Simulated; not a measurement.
**Structural layers for micro-resonators**

Candidates compared on computed values. The pitch of a micro-beam scales with √(E/ρ), and the ratio of shear to bulk modulus hints at brittleness.

The yardstick is 3C-SiC. A doubly clamped beam 10 μm long and 200 nm thick, first flexural mode, no residual stress.

**Data**

Methods, by column: K, G: r²SCAN, elastic tensor, Hill average; density, volume per atom: r²SCAN, relaxed cell.

The figures follow from the printed values by these rules: Pugh ratio k = G/K (over about 0.57 points to brittle, under it to ductile behaviour); E = 9KG/(3K + G); bar speed = √(E/ρ); f = 1.028 √(E/ρ) t/L², in MHz for km/s, nm and μm.

```
crystal             K (GPa)  G (GPa)  density (g/cm³)  V (Å³/atom)  measured K (GPa)  k = G/K  E (GPa)  bar speed (km/s)  beam frequency (MHz)
------------------  -------  -------  ---------------  -----------  ----------------  -------  -------  ----------------  --------------------
3C-SiC, reference       227      203             3.22        10.33               225     0.89    469.2             12.07                  24.8
BP (zinc blende)        170      174             2.97        11.67               172     1.02    389.2             11.45                  23.5
WSi2 (I4/mmm)           234      207             9.90        13.41                 –     0.88      480              6.96                  14.3
GeSi (wurtzite)        84.4     63.6             3.93        21.30                 –     0.75    152.5              6.23                  12.8
4H-AlN                  211      133             3.27        10.42                 –     0.63      330             10.05                  20.7
MnSi (P2₁3)             179      105             5.83        11.82                 –     0.59    263.5              6.72                  13.8
Ni3Si (Cu3Au type)      240      122             8.15        10.39                 –     0.51    313.0              6.20                  12.7
RuSi (P2₁3)             222      114             8.24        13.02                 –     0.51    292.0              5.95                  12.2
2H-SiC                  228      201             3.22        10.34                 –     0.88    466.0             12.03                  24.7
VSi2 (P6₂22)            189      163             4.75        12.49                 –     0.86      380              8.94                  18.4
Mo3Si (Pm-3n)           265      141             9.01        14.55                 –     0.53    359.3              6.31                  13.0
Si (diamond type)      97.0     68.6             2.31        20.17                99     0.71    166.5              8.49                  17.5
BN (wurtzite)           392      405             3.49         5.90                 –     1.03    903.8             16.09                  33.1
BBi (zinc blende)      80.2     66.6             8.82        20.68                 –     0.83    156.5              4.21                  8.66
```

Model phases, started by placing the elements on a structure type or from a typed cell, with no claim that they are known: 4H-AlN; BBi (zinc blende). Runs started from generated or typed cells of the structure named: 3C-SiC; BP; WSi2; GeSi (wurtzite) (for some of its values); 2H-SiC; Si; BN. No claim is made that these are known or stable phases: GeSi (wurtzite). Over 15 meV/atom above the lowest phase of their formula at hand: BN (79 meV/atom, r²SCAN). Magnetic states: MnSi ferromagnetic, the lowest of the collinear orders tried. Magnetic at some levels of our runs and not at others: VSi2. Functionals of the SCAN family are commonly reported to give itinerant 3d magnets too large moments and volumes. Run without spin polarisation: Ni3Si, VSi2. Spin–orbit coupling is left out unless named.

**Worked example**

Arithmetic for WSi2:

k = 207/234 = 0.88; E = 9 × 234 × 207/(3 × 234 + 207) = 480 GPa; bar speed: √(480/9.90) = 6.96 km/s; f = 1.028 × 6.96 × 200/10² = 14.3 MHz.

**Result**

Ranking by beam frequency, highest first: BN (33.1 ± 0.67), 3C-SiC (24.8 ± 0.51) ≈ 2H-SiC (24.7 ± 0.51), BP (23.5 ± 0.48), 4H-AlN (20.7 ± 0.45), VSi2 (18.4 ± 0.38), Si (17.5 ± 0.37), WSi2 (14.3 ± 0.30), MnSi (13.8 ± 0.30), Mo3Si (13.0 ± 0.29) ≈ GeSi (wurtzite) (12.8 ± 0.27) ≈ Ni3Si (12.7 ± 0.28), RuSi (12.2 ± 0.27), BBi (zinc blende) (8.66 ± 0.18). The ± follows from allowances picked for this note (K 5 %, G 5 %, density 1 %), carried to first order and added in quadrature; ≈ joins neighbours closer than their two ± added in quadrature. 1 of the 13 others clearly beat the reference on this figure.

The usual expectation is that K falls with volume per atom (bulk modulus is bond energy per volume, so short bonds count steeply). These rows show that weakly (rank correlation −0.59 over 14 rows).

K, computed minus measured: 3C-SiC +1 %, BP −1 %, Si −2 %.

**Caveats**

Polycrystal averages of solids that hold B, C, N, O or Si, with a universal anisotropy index under 0.8. Film stress and anchors shift real frequencies, and Pugh's ratio is a rule of thumb. Where several phases of a formula are at hand, those over 0.1 eV/atom above the lowest were not drawn (by r²SCAN where it compared them, else by the largest value; a layered or molecular lowest phase counts only with a dispersion term); other phases could lie lower still. Each row is the phase named, which need not be the stable one under ambient conditions. Rows were sampled with a lean to familiar crystals, related or not, whatever their agreement with measurement; tables with many equal figures were not kept. Limits of the draw: G over 60 GPa and over half of K, three elements at most and B, C, N, O or Si among them, no carbonates, anisotropy index under 0.8; for moduli and speeds, an anisotropy index under 2.5, no layered crystals; no unfamiliar magnets, and cubic perovskites only if shown or known to be stable. As a rule kept out of such tables: 4f compounds, open-shell compounds run without a Hubbard term, cells found unstable in the tests at hand, cells close to a higher symmetry, and runs set to a pressure or over 12 % in volume from the crystal's fullest run. A dash marks a value that is not given here.

A measured value of the kinds listed is shown where the reference table holds a checked lead value of that kind for the structure, not marked there as doubtful, approximate or recalled, whatever its agreement with ours; values from the Materials Project, the COD, web pages and sources after 2024 are not used, and direct gaps only where our runs find the gap direct. Measured values: 3C-SiC K (from single-crystal Cij; temperature not stated), BP K (from single-crystal Cij; temperature not stated), Si K (from single-crystal Cij; temperature not stated), as given in Råsander et al. 2015, arXiv:1505.02379. Differences from them hold thermal and zero-point effects unless the basis says static lattice.
